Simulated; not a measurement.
**AlBH (quartet): correlated methods under varied settings at distance B1–H3 = 1.455 Å**

Aim: run AlBH (quartet) at one geometry under a spread of methods and options, and see what each costs and gives.

The runs use an electronic-structure code, Gaussian basis; the settings change from run to run.

21 further runs of the same task are left out: 1 for a mislabelled method, 10 that didn't finish, 10 set aside as unsound or not needed.

## 1. The geometry

The geometry derives from a PBE0/def2-TZVP stationary point (not a proven minimum). One bond is set to the value named and the two fragments are kept rigid.

3 atoms, charge 0, spin multiplicity 4.

Atoms are counted from 1 here; the program's logs count them from 0.

Bond lengths: B1–Al2 1.941 Å.

## 2. BCCD on UHF/def2-SVP

File in.yaml:

```yaml
crystal:
  periodic: [false, false, false]
  atoms:
    - {symbol: B, position_ang: [0.000000, 0.000000, 0.161933]}
    - {symbol: Al, position_ang: [0.000000, 0.000000, -1.778867]}
    - {symbol: H, position_ang: [0.000000, 0.000000, 1.616933]}
basis:
  gaussian: {orbitals: def2-SVP, fitting: {mean_field: def2-universal-jkfit}}
magnetization: {spin_polarized: true, initial_magnetization: 3}
correlation: {method: bccd, electrons: outside_noble_gas, diis_vectors: 4}
```

Launch:

```bash
dft run in.yaml --threads 1 --pin off --events-out ev --progress --plain --max-ram 2393MiB
```

Output (excerpt; [...] marks lines left out):

```text
Functional definition: HF
  name "HF"
  cite "Fock, Z. Phys. 61, 126 (1930) doi:10.1007/BF01340294"
  parent pbe
[...]
221 factors; integrals over basis functions are off by at most 3.9e-1 eV
[...]
mean field -7263.76017098 eV, -266.9382627301 hartree, gradient 7.8e-6 eV, S^2 3.762916; 4 other end points of the search recorded, 0 dependent functions left out
determinant -7263.76017098 eV, -266.9382627301 hartree, with singles and doubles -7267.21532867 eV, -267.0652374331 hartree
determinant -7261.62518696 eV, -266.8598035143 hartree, with singles and doubles -7264.49912279 eV, -266.9654187081 hartree
determinant -7260.29313619 eV, -266.8108515515 hartree, with singles and doubles -7264.09744866 eV, -266.9506574563 hartree
6 core orbitals not correlated: weight in the atoms' cores, before any rotation towards them, 1.000 or more for the frozen orbitals, at most 0.000 for the correlated occupied ones
reference -7263.76017098 eV, -266.9382627301 hartree; 5, 2 occupied and 26, 29 virtual orbitals, 221 factors
second order -2.77861879 eV of doubles, -0.00000000 eV of singles
cycle   1  -3.44684502 eV  change    8.3e-3 eV  update   1.0e-2
[...]
cycle  10  -3.44692883 eV  change    3.2e-6 eV  update   6.5e-6
Total energy: -7267.20709982 eV, -267.0649350284 hartree
```

Wall time 0.81 s (1 thread of Arm Neoverse V1, shared host).

From the report: ⟨S²⟩ of the determinant 3.763 (pure quartet: 3.75); correlation -3.4469 eV; largest double amplitude 0.09.

## 3. MP2 on UHF/6-31G

File in.yaml:

```yaml
crystal:
  periodic: [false, false, false]
  atoms:
    - {symbol: B, position_ang: [0.000000, 0.000000, 0.161933]}
    - {symbol: Al, position_ang: [0.000000, 0.000000, -1.778867]}
    - {symbol: H, position_ang: [0.000000, 0.000000, 1.616933]}
basis:
  gaussian: {orbitals: 6-31G}
magnetization: {spin_polarized: true, initial_magnetization: 3}
correlation: {method: mp2, electrons: outside_noble_gas}
accuracy: high
```

Same command.

Output:

```text
Functional definition: HF
  name "HF"
  cite "Fock, Z. Phys. 61, 126 (1930) doi:10.1007/BF01340294"
  parent pbe
  exchange = exact_x
  correlation = 0
521 factors; integrals over basis functions are off by at most 2.8e-9 eV
mean field evaluation 1: about -7264.3530 eV, gradient 6.9e0 eV
mean field evaluation 2: about -7264.3577 eV, gradient 6.9e0 eV
mean field evaluation 4: about -7265.4162 eV, gradient 2.0e0 eV
mean field evaluation 8: about -7265.5979 eV, gradient 2.9e-1 eV
mean field evaluation 16: about -7265.6034 eV, gradient 2.8e-8 eV
mean field -7265.60337291 eV, -267.0059991517 hartree, gradient 2.8e-8 eV, S^2 3.763986; 2 other end points of the search recorded, 0 dependent functions left out
6 core orbitals not correlated: weight in the atoms' cores, before any rotation towards them, 1.000 or more for the frozen orbitals, at most 0.000 for the correlated occupied ones
reference -7265.60337291 eV, -267.0059991517 hartree; 5, 2 occupied and 13, 16 virtual orbitals, 521 factors
second order -1.82052462 eV of doubles, -0.00000000 eV of singles
Total energy: -7267.42389753 eV, -267.0729021973 hartree
```

It took 0.27 s on 1 thread of Arm Neoverse V1, shared host.

From the report: ⟨S²⟩ of the determinant 3.764 (pure quartet: 3.75).

## 4. CCSDT(Q)/B on ROHF/cc-pVDZ

File in.yaml:

```yaml
crystal:
  periodic: [false, false, false]
  atoms:
    - {symbol: B, position_ang: [0.000000, 0.000000, 0.161933]}
    - {symbol: Al, position_ang: [0.000000, 0.000000, -1.778867]}
    - {symbol: H, position_ang: [0.000000, 0.000000, 1.616933]}
basis:
  gaussian: {orbitals: cc-pVDZ, fitting: {mean_field: def2-universal-jkfit}}
magnetization: {spin_polarized: false, initial_magnetization: 3}
correlation: {method: ccsdt_q_b, electrons: outside_noble_gas}
scf: {lower_state_search: off}
```

Same command.

Output (excerpt; [...] marks lines left out):

```text
Functional definition: HF
  name "HF"
  cite "Fock, Z. Phys. 61, 126 (1930) doi:10.1007/BF01340294"
  parent pbe
[...]
221 factors; integrals over basis functions are off by at most 3.9e-1 eV
[...]
mean field -7266.50011708 eV, -267.0389538920 hartree, gradient 2.2e-6 eV, S^2 3.750000; 0 other end points of the search recorded, 0 dependent functions left out
6 core orbitals not correlated: weight in the atoms' cores, before any rotation towards them, 1.000 or more for the frozen orbitals, at most 0.000 for the correlated occupied ones
reference -7266.50011708 eV, -267.0389538920 hartree; 5, 2 occupied and 26, 29 virtual orbitals, 221 factors
second order -2.86305649 eV of doubles, -0.03390374 eV of singles
cycle   1  -3.35587765 eV  change   -4.6e-1 eV  update   8.2e-2
[...]
cycle  17  -3.81367985 eV  change    5.6e-7 eV  update   6.8e-7
perturbative correction -0.01275974 eV, -0.0004689117 hartree
Total energy: -7270.32655666 eV, -267.1795729531 hartree
Checks for a lower state left out: stability, starts, cluster_reference, orbital_swaps, neighbouring_geometries, increment
```

Run time: 3.4 s. Hardware: 1 thread of Arm Neoverse V1, shared host.

From the report: correlation -3.8264 eV; T1 0.039; largest double amplitude 0.10.

## 5. BCCD(T)/STO-3G

File in.yaml:

```yaml
crystal:
  periodic: [false, false, false]
  atoms:
    - {symbol: B, position_ang: [0.000000, 0.000000, 0.161933]}
    - {symbol: Al, position_ang: [0.000000, 0.000000, -1.778867]}
    - {symbol: H, position_ang: [0.000000, 0.000000, 1.616933]}
basis:
  gaussian: {orbitals: STO-3G}
magnetization: {spin_polarized: false, initial_magnetization: 3}
hamiltonian: {xc: {name: B3LYP}}
correlation: {method: bccd_t, electrons: outside_noble_gas}
scf: {lower_state_search: off}
```

Launched as before.

Output (excerpt; [...] marks lines left out):

```text
Functional definition: B3LYP
  name "B3LYP"
  cite "Stephens, Devlin, Chabalowski & Frisch, J. Phys. Chem. 98, 11623 (1994) doi:10.1021/j100096a001"
  cite "Becke, Phys. Rev. A 38, 3098 (1988) doi:10.1103/PhysRevA.38.3098"
  cite "Lee, Yang & Parr, Phys. Rev. B 37, 785 (1988) doi:10.1103/PhysRevB.37.785"
  cite "Vosko, Wilk & Nusair, Can. J. Phys. 58, 1200 (1980) doi:10.1139/p80-159"
[...]
168 factors; integrals over basis functions are off by at most 7.5e-5 eV
[...]
mean field -7194.06878840 eV, -264.3771516587 hartree, gradient 1.5e-6 eV, S^2 3.750000; 0 other end points of the search recorded, 0 dependent functions left out
6 core orbitals not correlated: weight in the atoms' cores, before any rotation towards them, 0.999 or more for the frozen orbitals, at most 0.000 for the correlated occupied ones
reference -7175.38432479 eV, -263.6905102858 hartree; 5, 2 occupied and 4, 7 virtual orbitals, 168 factors
second order -1.93945063 eV of doubles, -0.18195419 eV of singles
cycle   1  -2.50599444 eV  change   -3.8e-1 eV  update   8.2e-2
[...]
cycle  11  -2.78090768 eV  change   -1.9e-6 eV  update   7.8e-6
perturbative correction -0.05835989 eV, -0.0021446865 hartree
Total energy: -7178.22359236 eV, -263.7948514447 hartree
Checks for a lower state left out: stability, starts, cluster_reference, orbital_swaps, neighbouring_geometries, increment
```

Wall time 0.54 s (1 thread of Arm Neoverse V1, shared host).

From the report: correlation -2.8393 eV; largest double amplitude 0.11.

## 6. CCSDT(Q)/B on UHF/6-31G*

File in.yaml:

```yaml
crystal:
  periodic: [false, false, false]
  atoms:
    - {symbol: B, position_ang: [0.000000, 0.000000, 0.161933]}
    - {symbol: Al, position_ang: [0.000000, 0.000000, -1.778867]}
    - {symbol: H, position_ang: [0.000000, 0.000000, 1.616933]}
basis:
  gaussian: {orbitals: "6-31G*"}
magnetization: {spin_polarized: true, initial_magnetization: 3}
correlation: {method: ccsdt_q_b, electrons: outside_noble_gas}
```

Launched as before.

Output (excerpt; [...] marks lines left out):

```text
Functional definition: HF
  name "HF"
  cite "Fock, Z. Phys. 61, 126 (1930) doi:10.1007/BF01340294"
  parent pbe
[...]
591 factors; integrals over basis functions are off by at most 2.1e-7 eV
[...]
mean field -7266.00863373 eV, -267.0208922119 hartree, gradient 2.1e-6 eV, S^2 3.761679; 5 other end points of the search recorded, 0 dependent functions left out
determinant -7266.00863373 eV, -267.0208922119 hartree, with singles and doubles -7269.29238960 eV, -267.1415680146 hartree
determinant -7263.82032711 eV, -266.9404734272 hartree, with singles and doubles -7266.50655940 eV, -267.0391906429 hartree
6 core orbitals not correlated: weight in the atoms' cores, before any rotation towards them, 1.000 or more for the frozen orbitals, at most 0.000 for the correlated occupied ones
reference -7266.00863373 eV, -267.0208922119 hartree; 5, 2 occupied and 25, 28 virtual orbitals, 591 factors
second order -2.62335135 eV of doubles, -0.00000000 eV of singles
cycle   1  -3.02759217 eV  change   -4.0e-1 eV  update   8.2e-2
[...]
cycle  18  -3.49078867 eV  change    4.5e-8 eV  update   3.6e-7
perturbative correction -0.01056885 eV, -0.0003883980 hartree
Total energy: -7269.50999124 eV, -267.1495647272 hartree
```

It took 4.5 s on 1 thread of Arm Neoverse V1, shared host.

From the report: ⟨S²⟩ of the determinant 3.762 (pure quartet: 3.75); correlation -3.5014 eV; T1 0.035; largest double amplitude 0.11.

## 7. MP2 on ROHF/6-31G

File in.yaml:

```yaml
crystal:
  periodic: [false, false, false]
  atoms:
    - {symbol: B, position_ang: [0.000000, 0.000000, 0.161933]}
    - {symbol: Al, position_ang: [0.000000, 0.000000, -1.778867]}
    - {symbol: H, position_ang: [0.000000, 0.000000, 1.616933]}
basis:
  gaussian: {orbitals: 6-31G}
magnetization: {spin_polarized: false, initial_magnetization: 3}
correlation: {method: mp2, electrons: outside_noble_gas}
```

Launched as before.

Output:

```text
Functional definition: HF
  name "HF"
  cite "Fock, Z. Phys. 61, 126 (1930) doi:10.1007/BF01340294"
  parent pbe
  exchange = exact_x
  correlation = 0
296 factors; integrals over basis functions are off by at most 2.9e-4 eV
mean field evaluation 1: about -7264.5021 eV, gradient 6.9e0 eV
mean field evaluation 2: about -7264.5052 eV, gradient 6.9e0 eV
mean field evaluation 4: about -7265.4765 eV, gradient 1.1e0 eV
mean field evaluation 8: about -7265.5355 eV, gradient 2.6e-1 eV
mean field evaluation 16: about -7265.3690 eV, gradient 1.2e0 eV
mean field -7265.53911947 eV, -267.0036378813 hartree, gradient 1.5e-6 eV, S^2 3.750000; 2 other end points of the search recorded, 0 dependent functions left out
mean field evaluation 32: about -7265.6033 eV, gradient 2.6e-2 eV
6 core orbitals not correlated: weight in the atoms' cores, before any rotation towards them, 1.000 or more for the frozen orbitals, at most 0.000 for the correlated occupied ones
reference -7265.53911947 eV, -267.0036378813 hartree; 5, 2 occupied and 13, 16 virtual orbitals, 296 factors
second order -1.83071735 eV of doubles, -0.02883109 eV of singles
Total energy: -7267.39866791 eV, -267.0719750261 hartree
```

Wall time 0.21 s (1 thread of Arm Neoverse V1, shared host).

## 8. HF/STO-3G

in.yaml, as its differences from that of step 7:

```diff
@@ -7,4 +7,5 @@
 basis:
-  gaussian: {orbitals: 6-31G}
+  gaussian: {orbitals: STO-3G}
 magnetization: {spin_polarized: false, initial_magnetization: 3}
-correlation: {method: mp2, electrons: outside_noble_gas}
+hamiltonian: {xc: hf}
+output: {orbitals: {seedname: orbitals}}
```

Launched as before.

Output:

```text
Functional definition: HF
  name "HF"
  cite "Fock, Z. Phys. 61, 126 (1930) doi:10.1007/BF01340294"
  parent pbe
  exchange = exact_x
  correlation = 0
168 factors; integrals over basis functions are off by at most 7.5e-5 eV
mean field evaluation 1: about -7173.9031 eV, gradient 1.3e1 eV
mean field evaluation 2: about -7173.9143 eV, gradient 1.2e1 eV
mean field evaluation 4: about -7175.4940 eV, gradient 2.6e0 eV
mean field evaluation 8: about -7175.5797 eV, gradient 4.2e-4 eV
mean field evaluation 16: about -7175.3676 eV, gradient 1.4e0 eV
mean field -7175.57969668 eV, -263.6976900705 hartree, gradient 2.6e-5 eV, S^2 3.750000; 0 other end points of the search recorded, 0 dependent functions left out
reference -7175.57969668 eV, -263.6976900705 hartree; 11, 8 occupied and 4, 7 virtual orbitals, 168 factors
Total energy: -7175.57969668 eV, -263.6976900705 hartree
```

Wall time 0.09 s (1 thread of Arm Neoverse V1, shared host).

## 9. HF/cc-pVDZ

in.yaml, as its differences from that of step 8:

```diff
@@ -7,5 +7,6 @@
 basis:
-  gaussian: {orbitals: STO-3G}
+  gaussian: {orbitals: cc-pVDZ}
 magnetization: {spin_polarized: false, initial_magnetization: 3}
 hamiltonian: {xc: hf}
+accuracy: high
 output: {orbitals: {seedname: orbitals}}
```

Same command.

Output:

```text
Functional definition: HF
  name "HF"
  cite "Fock, Z. Phys. 61, 126 (1930) doi:10.1007/BF01340294"
  parent pbe
  exchange = exact_x
  correlation = 0
710 factors; integrals over basis functions are off by at most 3.7e-9 eV
mean field evaluation 1: about -7265.4112 eV, gradient 7.9e0 eV
mean field evaluation 2: about -7265.4361 eV, gradient 8.0e0 eV
mean field evaluation 4: about -7266.3905 eV, gradient 2.4e0 eV
mean field evaluation 8: about -7266.4806 eV, gradient 4.8e-1 eV
mean field evaluation 16: about -7266.5010 eV, gradient 8.1e-5 eV
mean field evaluation 32: about -7265.8927 eV, gradient 4.3e0 eV
mean field -7266.50096778 eV, -267.0389851545 hartree, gradient 4.7e-8 eV, S^2 3.750000; 0 other end points of the search recorded, 0 dependent functions left out
reference -7266.50096778 eV, -267.0389851545 hartree; 11, 8 occupied and 26, 29 virtual orbitals, 710 factors
Total energy: -7266.50096778 eV, -267.0389851545 hartree
```

Run time: 0.48 s. Hardware: 1 thread of Arm Neoverse V1, shared host.

## 10. CISD/6-31++G**

in.yaml, as its differences from that of step 9:

```diff
@@ -7,6 +7,7 @@
 basis:
-  gaussian: {orbitals: cc-pVDZ}
+  gaussian: {orbitals: "6-31++G**"}
 magnetization: {spin_polarized: false, initial_magnetization: 3}
-hamiltonian: {xc: hf}
+hamiltonian: {pseudopotentials: {relativity: scalar}}
+correlation: {active_space: {ras: {orbitals: [2, 3, 37], electrons: 7, max_holes: 2, max_particles: 2}, fixed_orbitals: true}}
 accuracy: high
-output: {orbitals: {seedname: orbitals}}
+scf: {lower_state_search: off}
```

Launched as before.

Output (excerpt; [...] marks lines left out):

```text
Functional definition: HF
  name "HF"
  cite "Fock, Z. Phys. 61, 126 (1930) doi:10.1007/BF01340294"
  parent pbe
[...]
804 factors; integrals over basis functions are off by at most 3.9e-9 eV
[...]
mean field -7276.98256752 eV, -267.4241768403 hartree, gradient 1.1e-8 eV, S^2 3.750000; 0 other end points of the search recorded, 0 dependent functions left out
reference -7276.98256752 eV, -267.4241768403 hartree; 11, 8 occupied and 37, 40 virtual orbitals, 804 factors
state -7280.36650824 eV, -267.5485343682 hartree
Total energy: -7280.36650824 eV, -267.5485343682 hartree
Relativity: scalar
Checks for a lower state left out: stability, starts, cluster_reference, orbital_swaps, neighbouring_geometries, increment
```

It took 3.5 s on 1 thread of Arm Neoverse V1, shared host.

From the report: 20,774 determinants.

## 11. All runs side by side

Where basis and cores are those of an earlier FCI/6-31G run (-7268.1512 eV), and the state is the same kind, the miss against it is given.

```csv
level,correlated,functions,energy (eV),from FCI (meV),time
BCCD on UHF/def2-SVP,outside noble gas,37,-7267.2071,,0.81 s
MP2 on UHF/6-31G,outside noble gas,24,-7267.4239,727.3,0.27 s
CCSDT(Q)/B on ROHF/cc-pVDZ,outside noble gas,37,-7270.3266,,3.4 s
BCCD(T)/STO-3G (on B3LYP orbitals),outside noble gas,15,-7178.2236,,0.54 s
CCSDT(Q)/B on UHF/6-31G*,outside noble gas,36,-7269.5100,,4.5 s
MP2 on ROHF/6-31G,outside noble gas,24,-7267.3987,752.5,0.21 s
HF/STO-3G,,15,-7175.5797,,0.09 s
HF/cc-pVDZ,,37,-7266.5010,,0.48 s
CISD/6-31++G** (relativity set),valence,48,-7280.3665,,3.5 s
```

## 12. Outcome

```
quantity                            value
    runs                                9
quickest                HF/STO-3G, 0.09 s
 slowest  CCSDT(Q)/B on UHF/6-31G*, 4.5 s
```

In words: Total energies in different bases, with other cores or another treatment of relativity can't be set against each other. CCSDT(Q)/B on UHF/6-31G* took 50 times as long as HF/STO-3G; the jobs differ in more than the method. Among the correlated runs with a miss given, it spans +727 to +753 meV.
